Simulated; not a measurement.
**MgS2 (singlet): PBE, r2SCAN, PBE0, B3LYP, wB97M-V, B2PLYP, RKS PBE0, RPA-PBE over vertical spin and charge gaps and displaced geometries, cc-pVDZ**

Aim: run MgS2 (singlet) with these functionals over vertical spin and charge gaps and displaced geometries, and hold them against the top wave-function level at the same points.

Method: cc-pVDZ, all electrons in the functionals, frozen cores in the correlation of double hybrids and RPA; program: unnamed code, Gaussian basis.

The runs, in order: PBE, r2SCAN, PBE0, B3LYP, wB97M-V, B2PLYP, RKS PBE0, RPA-PBE, at charge 0, singlet; charge 0, triplet; charge 1, doublet; displaced geometry v1; displaced geometry v2 (not every functional at every point).

34 further runs of the same task are left out: 10 for a known fault of the program, 17 that didn't finish, 7 set aside as unsound or not needed.

## 1. The geometry

The geometry is a PBE0/def2-TZVP stationary point (not a proven minimum).

3 atoms, charge 0, spin multiplicity 1.

Atoms are counted from 1 here; the program's logs count them from 0.

Bond lengths: Mg1–S2 2.272 Å, Mg1–S3 2.272 Å. Angles: S2–Mg1–S3 180.0°.

No dispersion term is added; wB97M-V holds VV10 nonlocal correlation. B3LYP takes the VWN-RPA correlation.

The geometry shown and the zero of energy belong to the point charge 0, singlet. The yardstick, UCCSD(T), and other wave-function levels (R restricted, U unrestricted, valence and pair active spaces) come from earlier runs.

## 2. PBE, charge 0, singlet

Contents of in.yaml:

```yaml
crystal:
  periodic: [false, false, false]
  atoms:
    - {symbol: Mg, position_ang: [0.000000, 0.000000, 0.000000]}
    - {symbol: S, position_ang: [0.000000, 0.000000, -2.272493]}
    - {symbol: S, position_ang: [0.000000, 0.000000, 2.272493]}
basis:
  gaussian: {orbitals: cc-pVDZ}
magnetization: {spin_polarized: true, initial_magnetization: 0}
hamiltonian: {xc: {name: PBE}}
output: {orbitals: {seedname: orbitals}}
```

Command:

```bash
> dft run in.yaml --threads 1 --pin off --events-out ev --progress --plain --max-ram 2393MiB
```

Output:

```text
Functional definition: PBE
  name "PBE"
  cite "Perdew, Burke & Ernzerhof, Phys. Rev. Lett. 77, 3865 (1996) doi:10.1103/PhysRevLett.77.3865"
  parent pbe
  parameter kappa = 0.804
  parameter beta = 0.06672455060314922
  exchange = pbe_x(kappa = kappa, mu = beta*pi^2/3)
  correlation = pbe_c(beta = beta)
548 factors; integrals over basis functions are off by at most 5.7e-4 eV
mean field evaluation 1: about -27099.7877 eV, gradient 1.5e1 eV
mean field evaluation 2: about -27096.6247 eV, gradient 2.5e1 eV
mean field evaluation 4: about -27101.4190 eV, gradient 3.9e0 eV
mean field evaluation 8: about -27101.4418 eV, gradient 3.5e0 eV
mean field evaluation 16: about -27101.6726 eV, gradient 8.5e-1 eV
mean field evaluation 32: about -27102.3183 eV, gradient 2.5e-1 eV
mean field evaluation 64: about -27102.2907 eV, gradient 7.4e-2 eV
mean field evaluation 96: about -27101.5382 eV, gradient 3.2e-2 eV
mean field evaluation 128: about -27101.9836 eV, gradient 8.9e-1 eV
mean field evaluation 160: about -27102.2185 eV, gradient 2.3e-1 eV
mean field evaluation 192: about -27101.3309 eV, gradient 7.7e-1 eV
mean field evaluation 224: about -27101.9072 eV, gradient 2.5e0 eV
mean field evaluation 256: about -27102.3204 eV, gradient 1.2e-1 eV
mean field evaluation 288: about -27102.2895 eV, gradient 6.6e-1 eV
mean field -27102.31927508 eV, -995.9918627473 hartree, gradient 7.6e-6 eV, S^2 1.004740; 28 other end points of the search recorded, 0 dependent functions left out
reference -27102.31931638 eV, -995.9918642652 hartree; 22, 22 occupied and 32, 32 virtual orbitals, 548 factors
Total energy: -27102.31931638 eV, -995.9918642652 hartree
```

It took 29 s on 1 thread of Arm Neoverse V2, shared host.

From the report: ⟨S²⟩ of the determinant 1.005 (pure singlet: 0.00). The determinant is far from a pure spin state, so its energy mixes those of several spin states (harmless only where they are near-degenerate, as at dissociation).

## 3. PBE, charge 0, triplet

in.yaml: that of step 2 with these lines changed.

```diff
@@ -8,3 +8,3 @@
   gaussian: {orbitals: cc-pVDZ}
-magnetization: {spin_polarized: true, initial_magnetization: 0}
+magnetization: {spin_polarized: true, initial_magnetization: 2}
 hamiltonian: {xc: {name: PBE}}
```

Same command.

Output, cut to the lines that bear on the results:

```text
Functional definition: PBE
  name "PBE"
  cite "Perdew, Burke & Ernzerhof, Phys. Rev. Lett. 77, 3865 (1996) doi:10.1103/PhysRevLett.77.3865"
  parent pbe
[...]
548 factors; integrals over basis functions are off by at most 5.7e-4 eV
[...]
mean field -27102.37876980 eV, -995.9940491382 hartree, gradient 9.7e-6 eV, S^2 2.009357; 23 other end points of the search recorded, 0 dependent functions left out
reference -27102.37881133 eV, -995.9940506644 hartree; 23, 21 occupied and 31, 33 virtual orbitals, 548 factors
Total energy: -27102.37881133 eV, -995.9940506644 hartree
```

It took 17 s on 1 thread of Arm Neoverse V2, shared host.

From the report: ⟨S²⟩ of the determinant 2.009 (pure triplet: 2.00).

From charge 0, singlet: -59.5 meV.

## 4. r2SCAN, charge 0, singlet

in.yaml: that of step 3 with these lines changed.

```diff
@@ -8,4 +8,4 @@
   gaussian: {orbitals: cc-pVDZ}
-magnetization: {spin_polarized: true, initial_magnetization: 2}
-hamiltonian: {xc: {name: PBE}}
-output: {orbitals: {seedname: orbitals}}
+magnetization: {spin_polarized: true, initial_magnetization: 0}
+hamiltonian: {xc: {name: r2SCAN}}
+output: {forces: true}
```

Same command.

Output, cut to the lines that bear on the results:

```text
Functional definition: r2SCAN
  name "r2SCAN"
  cite "Furness, Kaplan, Ning, Perdew & Sun, J. Phys. Chem. Lett. 11, 8208 (2020) doi:10.1021/acs.jpclett.0c02405"
  cite "Furness, Kaplan, Ning, Perdew & Sun, J. Phys. Chem. Lett. 11, 9248 (2020) doi:10.1021/acs.jpclett.0c03077"
  parent r2scan
[...]
548 factors; integrals over basis functions are off by at most 5.7e-4 eV
[...]
mean field -27113.01917412 eV, -996.3850767846 hartree, gradient 2.1e-7 eV, S^2 1.009115; 23 other end points of the search recorded, 0 dependent functions left out
[...]
reference -27113.01919454 eV, -996.3850775350 hartree; 22, 22 occupied and 32, 32 virtual orbitals, 548 factors
Total energy: -27113.01919454 eV, -996.3850775350 hartree
Atom 0 at     0.000000     0.000000     0.000000 Å, force    -0.000000     0.000000    -0.000000 eV/Å
Atom 1 at     0.000000     0.000000    -2.272493 Å, force     0.000000    -0.000000    -0.399397 eV/Å
Atom 2 at     0.000000     0.000000     2.272493 Å, force     0.000000    -0.000000     0.399397 eV/Å
Dipole moment:    -0.000000     0.000000    -0.000000 e Å
```

It took 82 s on 1 thread of Arm Neoverse V2, shared host.

From the report: ⟨S²⟩ of the determinant 1.009 (pure singlet: 0.00). The determinant is far from a pure spin state, so its energy mixes those of several spin states (harmless only where they are near-degenerate, as at dissociation).

## 5. r2SCAN, charge 0, triplet

in.yaml: that of step 4 with these lines changed.

```diff
@@ -8,4 +8,3 @@
   gaussian: {orbitals: cc-pVDZ}
-magnetization: {spin_polarized: true, initial_magnetization: 0}
+magnetization: {spin_polarized: true, initial_magnetization: 2}
 hamiltonian: {xc: {name: r2SCAN}}
-output: {forces: true}
```

The command is unchanged.

Output, cut to the lines that bear on the results:

```text
Functional definition: r2SCAN
  name "r2SCAN"
  cite "Furness, Kaplan, Ning, Perdew & Sun, J. Phys. Chem. Lett. 11, 8208 (2020) doi:10.1021/acs.jpclett.0c02405"
  cite "Furness, Kaplan, Ning, Perdew & Sun, J. Phys. Chem. Lett. 11, 9248 (2020) doi:10.1021/acs.jpclett.0c03077"
  parent r2scan
[...]
548 factors; integrals over basis functions are off by at most 5.7e-4 eV
[...]
mean field -27113.03091866 eV, -996.3855083883 hartree, gradient 1.7e-6 eV, S^2 2.010348; 20 other end points of the search recorded, 0 dependent functions left out
reference -27113.03093907 eV, -996.3855091383 hartree; 23, 21 occupied and 31, 33 virtual orbitals, 548 factors
Total energy: -27113.03093907 eV, -996.3855091383 hartree
```

Run time: 50 s. Hardware: 1 thread of Arm Neoverse V2, shared host.

From the report: ⟨S²⟩ of the determinant 2.010 (pure triplet: 2.00).

From charge 0, singlet: -11.7 meV.

## 6. r2SCAN, displaced geometry v2

Contents of in.yaml:

```yaml
crystal:
  periodic: [false, false, false]
  atoms:
    - {symbol: Mg, position_ang: [0.084376, 0.005225, -0.005002]}
    - {symbol: S, position_ang: [-0.080498, 0.013599, -2.265902]}
    - {symbol: S, position_ang: [-0.003878, -0.018825, 2.270904]}
basis:
  gaussian: {orbitals: cc-pVDZ}
magnetization: {spin_polarized: true, initial_magnetization: 0}
hamiltonian: {xc: {name: r2SCAN}}
```

Same command.

Output, cut to the lines that bear on the results:

```text
Functional definition: r2SCAN
  name "r2SCAN"
  cite "Furness, Kaplan, Ning, Perdew & Sun, J. Phys. Chem. Lett. 11, 8208 (2020) doi:10.1021/acs.jpclett.0c02405"
  cite "Furness, Kaplan, Ning, Perdew & Sun, J. Phys. Chem. Lett. 11, 9248 (2020) doi:10.1021/acs.jpclett.0c03077"
  parent r2scan
[...]
548 factors; integrals over basis functions are off by at most 5.7e-4 eV
[...]
mean field -27113.01378713 eV, -996.3848788163 hartree, gradient 1.2e-6 eV, S^2 1.009125; 16 other end points of the search recorded, 0 dependent functions left out
reference -27113.01380756 eV, -996.3848795669 hartree; 22, 22 occupied and 32, 32 virtual orbitals, 548 factors
Total energy: -27113.01380756 eV, -996.3848795669 hartree
```

Run time: 2.2 min. Hardware: 1 thread of Arm Neoverse V2, shared host.

From the report: ⟨S²⟩ of the determinant 1.009 (pure singlet: 0.00). The determinant is far from a pure spin state, so its energy mixes those of several spin states (harmless only where they are near-degenerate, as at dissociation).

From charge 0, singlet: +5.4 meV.

## 7. PBE0, charge 0, singlet

Contents of in.yaml:

```yaml
crystal:
  periodic: [false, false, false]
  atoms:
    - {symbol: Mg, position_ang: [0.000000, 0.000000, 0.000000]}
    - {symbol: S, position_ang: [0.000000, 0.000000, -2.272493]}
    - {symbol: S, position_ang: [0.000000, 0.000000, 2.272493]}
basis:
  gaussian: {orbitals: cc-pVDZ}
magnetization: {spin_polarized: true, initial_magnetization: 0}
hamiltonian: {xc: {name: PBE0}}
output: {forces: true, orbitals: {seedname: orbitals}}
```

The command is unchanged.

Output, cut to the lines that bear on the results:

```text
Functional definition: PBE0
  name "PBE0"
  cite "Adamo & Barone, J. Chem. Phys. 110, 6158 (1999) doi:10.1063/1.478522"
  cite "Perdew, Burke & Ernzerhof, Phys. Rev. Lett. 77, 3865 (1996) doi:10.1103/PhysRevLett.77.3865"
  parent pbe
[...]
548 factors; integrals over basis functions are off by at most 5.7e-4 eV
[...]
mean field -27104.76966691 eV, -996.0819129862 hartree, gradient 3.2e-8 eV, S^2 1.006718; 15 other end points of the search recorded, 0 dependent functions left out
[...]
reference -27104.76969794 eV, -996.0819141267 hartree; 22, 22 occupied and 32, 32 virtual orbitals, 548 factors
Total energy: -27104.76969794 eV, -996.0819141267 hartree
Atom 0 at     0.000000     0.000000     0.000000 Å, force     0.000000     0.000000     0.000000 eV/Å
Atom 1 at     0.000000     0.000000    -2.272493 Å, force    -0.000000     0.000000    -0.380060 eV/Å
Atom 2 at     0.000000     0.000000     2.272493 Å, force    -0.000000    -0.000000     0.380060 eV/Å
Dipole moment:    -0.000000     0.000000    -0.000000 e Å
```

Wall time 29 s (1 thread of Arm Neoverse V2, shared host).

From the report: ⟨S²⟩ of the determinant 1.007 (pure singlet: 0.00). The determinant is far from a pure spin state, so its energy mixes those of several spin states (harmless only where they are near-degenerate, as at dissociation).

## 8. PBE0, charge 0, triplet

in.yaml: that of step 7 with these lines changed.

```diff
@@ -8,4 +8,4 @@
   gaussian: {orbitals: cc-pVDZ}
-magnetization: {spin_polarized: true, initial_magnetization: 0}
+magnetization: {spin_polarized: true, initial_magnetization: 2}
 hamiltonian: {xc: {name: PBE0}}
-output: {forces: true, orbitals: {seedname: orbitals}}
+output: {orbitals: {seedname: orbitals}}
```

Same command.

Output, cut to the lines that bear on the results:

```text
Functional definition: PBE0
  name "PBE0"
  cite "Adamo & Barone, J. Chem. Phys. 110, 6158 (1999) doi:10.1063/1.478522"
  cite "Perdew, Burke & Ernzerhof, Phys. Rev. Lett. 77, 3865 (1996) doi:10.1103/PhysRevLett.77.3865"
  parent pbe
[...]
548 factors; integrals over basis functions are off by at most 5.7e-4 eV
[...]
mean field -27104.77331487 eV, -996.0820470464 hartree, gradient 3.0e-6 eV, S^2 2.006917; 7 other end points of the search recorded, 0 dependent functions left out
reference -27104.77334579 eV, -996.0820481824 hartree; 23, 21 occupied and 31, 33 virtual orbitals, 548 factors
Total energy: -27104.77334579 eV, -996.0820481824 hartree
```

It took 10 s on 1 thread of Arm Neoverse V2, shared host.

From the report: ⟨S²⟩ of the determinant 2.007 (pure triplet: 2.00).

From charge 0, singlet: -3.6 meV.

## 9. PBE0, displaced geometry v2

Contents of in.yaml:

```yaml
crystal:
  periodic: [false, false, false]
  atoms:
    - {symbol: Mg, position_ang: [0.084376, 0.005225, -0.005002]}
    - {symbol: S, position_ang: [-0.080498, 0.013599, -2.265902]}
    - {symbol: S, position_ang: [-0.003878, -0.018825, 2.270904]}
basis:
  gaussian: {orbitals: cc-pVDZ}
magnetization: {spin_polarized: true, initial_magnetization: 0}
hamiltonian: {xc: {name: PBE0}}
output: {orbitals: {seedname: orbitals}}
```

The command is unchanged.

Output, cut to the lines that bear on the results:

```text
Functional definition: PBE0
  name "PBE0"
  cite "Adamo & Barone, J. Chem. Phys. 110, 6158 (1999) doi:10.1063/1.478522"
  cite "Perdew, Burke & Ernzerhof, Phys. Rev. Lett. 77, 3865 (1996) doi:10.1103/PhysRevLett.77.3865"
  parent pbe
[...]
548 factors; integrals over basis functions are off by at most 5.7e-4 eV
[...]
mean field -27104.76390419 eV, -996.0817012103 hartree, gradient 1.5e-6 eV, S^2 1.006725; 19 other end points of the search recorded, 0 dependent functions left out
reference -27104.76393526 eV, -996.0817023521 hartree; 22, 22 occupied and 32, 32 virtual orbitals, 548 factors
Total energy: -27104.76393526 eV, -996.0817023521 hartree
```

Run time: 2 min. Hardware: 1 thread of Arm Neoverse V2, shared host.

From the report: ⟨S²⟩ of the determinant 1.007 (pure singlet: 0.00). The determinant is far from a pure spin state, so its energy mixes those of several spin states (harmless only where they are near-degenerate, as at dissociation).

From charge 0, singlet: +5.8 meV.

## 10. B3LYP, charge 0, singlet

Contents of in.yaml:

```yaml
crystal:
  periodic: [false, false, false]
  atoms:
    - {symbol: Mg, position_ang: [0.000000, 0.000000, 0.000000]}
    - {symbol: S, position_ang: [0.000000, 0.000000, -2.272493]}
    - {symbol: S, position_ang: [0.000000, 0.000000, 2.272493]}
basis:
  gaussian: {orbitals: cc-pVDZ}
magnetization: {spin_polarized: true, initial_magnetization: 0}
hamiltonian: {xc: {name: B3LYP}}
```

Launched as before.

Output, cut to the lines that bear on the results:

```text
Functional definition: B3LYP
  name "B3LYP"
  cite "Stephens, Devlin, Chabalowski & Frisch, J. Phys. Chem. 98, 11623 (1994) doi:10.1021/j100096a001"
  cite "Becke, Phys. Rev. A 38, 3098 (1988) doi:10.1103/PhysRevA.38.3098"
  cite "Lee, Yang & Parr, Phys. Rev. B 37, 785 (1988) doi:10.1103/PhysRevB.37.785"
  cite "Vosko, Wilk & Nusair, Can. J. Phys. 58, 1200 (1980) doi:10.1139/p80-159"
[...]
548 factors; integrals over basis functions are off by at most 5.7e-4 eV
[...]
mean field -27116.67643183 eV, -996.5194785264 hartree, gradient 5.5e-6 eV, S^2 1.005325; 15 other end points of the search recorded, 0 dependent functions left out
reference -27116.67665798 eV, -996.5194868370 hartree; 22, 22 occupied and 32, 32 virtual orbitals, 548 factors
Total energy: -27116.67665798 eV, -996.5194868370 hartree
```

It took 29 s on 1 thread of Arm Neoverse V2, shared host.

From the report: ⟨S²⟩ of the determinant 1.005 (pure singlet: 0.00). The determinant is far from a pure spin state, so its energy mixes those of several spin states (harmless only where they are near-degenerate, as at dissociation).

## 11. B3LYP, charge 0, triplet

in.yaml: that of step 10 with these lines changed.

```diff
@@ -8,3 +8,3 @@
   gaussian: {orbitals: cc-pVDZ}
-magnetization: {spin_polarized: true, initial_magnetization: 0}
+magnetization: {spin_polarized: true, initial_magnetization: 2}
 hamiltonian: {xc: {name: B3LYP}}
```

The command is unchanged.

Output, cut to the lines that bear on the results:

```text
Functional definition: B3LYP
  name "B3LYP"
  cite "Stephens, Devlin, Chabalowski & Frisch, J. Phys. Chem. 98, 11623 (1994) doi:10.1021/j100096a001"
  cite "Becke, Phys. Rev. A 38, 3098 (1988) doi:10.1103/PhysRevA.38.3098"
  cite "Lee, Yang & Parr, Phys. Rev. B 37, 785 (1988) doi:10.1103/PhysRevB.37.785"
  cite "Vosko, Wilk & Nusair, Can. J. Phys. 58, 1200 (1980) doi:10.1139/p80-159"
[...]
548 factors; integrals over basis functions are off by at most 5.7e-4 eV
[...]
mean field -27116.68305440 eV, -996.5197219013 hartree, gradient 4.7e-6 eV, S^2 2.005995; 10 other end points of the search recorded, 0 dependent functions left out
reference -27116.68328050 eV, -996.5197302101 hartree; 23, 21 occupied and 31, 33 virtual orbitals, 548 factors
Total energy: -27116.68328050 eV, -996.5197302101 hartree
```

It took 15 s on 1 thread of Arm Neoverse V2, shared host.

From the report: ⟨S²⟩ of the determinant 2.006 (pure triplet: 2.00).

From charge 0, singlet: -6.6 meV.

## 12. wB97M-V, charge 0, singlet

in.yaml: that of step 11 with these lines changed.

```diff
@@ -8,3 +8,4 @@
   gaussian: {orbitals: cc-pVDZ}
-magnetization: {spin_polarized: true, initial_magnetization: 2}
-hamiltonian: {xc: {name: B3LYP}}
+magnetization: {spin_polarized: true, initial_magnetization: 0}
+hamiltonian: {xc: {name: wB97M-V}}
+output: {forces: true, orbitals: {seedname: orbitals}}
```

The command is unchanged.

Output, cut to the lines that bear on the results:

```text
Functional definition: wB97M-V
  name "wB97M-V"
  cite "Mardirossian & Head-Gordon, J. Chem. Phys. 144, 214110 (2016) doi:10.1063/1.4952647"
  cite "Becke, J. Chem. Phys. 107, 8554 (1997) doi:10.1063/1.475007"
  cite "Vydrov & Van Voorhis, J. Chem. Phys. 133, 244103 (2010) doi:10.1063/1.3521275"
  # Of w^i u^j: cxij and so on, Table III.
[...]
  gx(w, u) = 1 - cx + cx01*u + cx10*w
  gss(w, u) = css00 + css04*u^4 + css10*w + css20*w^2 + css43*w^4*u^3
  gos(w, u) = cos00 + cos10*w + (cos20 + cos21*u)*w^2 + (cos60 + cos61*u)*w^6
[...]
      + integral(e_c_pw_mod_opposite_spin*gos(b97_w_opposite, b97_u_opposite)) + vv10(b, c)
548 factors; integrals over basis functions are off by at most 5.7e-4 eV
167 factors; integrals over basis functions are off by at most 6.5e-5 eV
[...]
mean field -27113.83146785 eV, -996.4149280283 hartree, gradient 1.9e-6 eV, S^2 1.003734; 9 other end points of the search recorded, 0 dependent functions left out
[...]
reference -27113.83151662 eV, -996.4149298208 hartree; 22, 22 occupied and 32, 32 virtual orbitals, 548 factors
Total energy: -27113.83151662 eV, -996.4149298208 hartree
Atom 0 at     0.000000     0.000000     0.000000 Å, force    -0.000000     0.000000     0.000000 eV/Å
Atom 1 at     0.000000     0.000000    -2.272493 Å, force    -0.000000    -0.000000    -0.314635 eV/Å
Atom 2 at     0.000000     0.000000     2.272493 Å, force    -0.000000    -0.000000     0.314635 eV/Å
Dipole moment:    -0.000000     0.000000    -0.000000 e Å
```

It took 63 s on 1 thread of Arm Neoverse V2, shared host; peak memory 0.28 GiB.

From the report: ⟨S²⟩ of the determinant 1.004 (pure singlet: 0.00). The determinant is far from a pure spin state, so its energy mixes those of several spin states (harmless only where they are near-degenerate, as at dissociation).

## 13. wB97M-V, charge 0, triplet

in.yaml: that of step 12 with these lines changed.

```diff
@@ -8,4 +8,4 @@
   gaussian: {orbitals: cc-pVDZ}
-magnetization: {spin_polarized: true, initial_magnetization: 0}
+magnetization: {spin_polarized: true, initial_magnetization: 2}
 hamiltonian: {xc: {name: wB97M-V}}
-output: {forces: true, orbitals: {seedname: orbitals}}
+output: {orbitals: {seedname: orbitals}}
```

Same command.

Output, cut to the lines that bear on the results:

```text
Functional definition: wB97M-V
  name "wB97M-V"
  cite "Mardirossian & Head-Gordon, J. Chem. Phys. 144, 214110 (2016) doi:10.1063/1.4952647"
  cite "Becke, J. Chem. Phys. 107, 8554 (1997) doi:10.1063/1.475007"
  cite "Vydrov & Van Voorhis, J. Chem. Phys. 133, 244103 (2010) doi:10.1063/1.3521275"
  # Of w^i u^j: cxij and so on, Table III.
[...]
  gx(w, u) = 1 - cx + cx01*u + cx10*w
  gss(w, u) = css00 + css04*u^4 + css10*w + css20*w^2 + css43*w^4*u^3
  gos(w, u) = cos00 + cos10*w + (cos20 + cos21*u)*w^2 + (cos60 + cos61*u)*w^6
[...]
      + integral(e_c_pw_mod_opposite_spin*gos(b97_w_opposite, b97_u_opposite)) + vv10(b, c)
548 factors; integrals over basis functions are off by at most 5.7e-4 eV
167 factors; integrals over basis functions are off by at most 6.5e-5 eV
[...]
mean field -27113.83450676 eV, -996.4150397063 hartree, gradient 4.8e-6 eV, S^2 2.003953; 4 other end points of the search recorded, 0 dependent functions left out
reference -27113.83455551 eV, -996.4150414977 hartree; 23, 21 occupied and 31, 33 virtual orbitals, 548 factors
Total energy: -27113.83455551 eV, -996.4150414977 hartree
```

Run time: 33 s. Hardware: 1 thread of Arm Neoverse V2, shared host; peak memory 0.28 GiB.

From the report: ⟨S²⟩ of the determinant 2.004 (pure triplet: 2.00).

From charge 0, singlet: -3.0 meV.

(Part 1 of 2 ends here.)
